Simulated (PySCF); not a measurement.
## Working out the ionisation energy of Ar

Ar [Ar] (1S) → Ar⁺ [Ne] 3s2 3p5 (2P). Computed with PySCF 2.14 in x2c-QZVPPall with one added diffuse shell each of s, p, d, f type (10s7p5d3f1g, 86 functions), with scalar relativity by spin-free X2C-1e. Frozen: [Ne]. Energies in hartree (1 hartree = 27.21139 eV):

```
            part   Ar (lower)  Ar⁺ (upper)
             UHF  -528.631963  -528.098046
CCSD correlation    -0.250077    -0.209267
             (T)    -0.008886    -0.006622
```

Q: What does Hartree-Fock give?

A: (-528.098046) − (-528.631963) = 0.533917 hartree = 14.529 eV.

Q: What do CCSD and CCSD(T) give?

A: The CCSD correlation energies differ by 0.040810 hartree = 1.110 eV and the triples by 0.002264 hartree = 0.062 eV, so CCSD gives 15.639 eV and CCSD(T) 15.701 eV.

Measured between the centres of the two terms (NIST): 15.819 eV, so CCSD(T) (valence) is off by -0.118 eV.

What remains against the reference includes basis incompleteness, the frozen core and higher excitations.
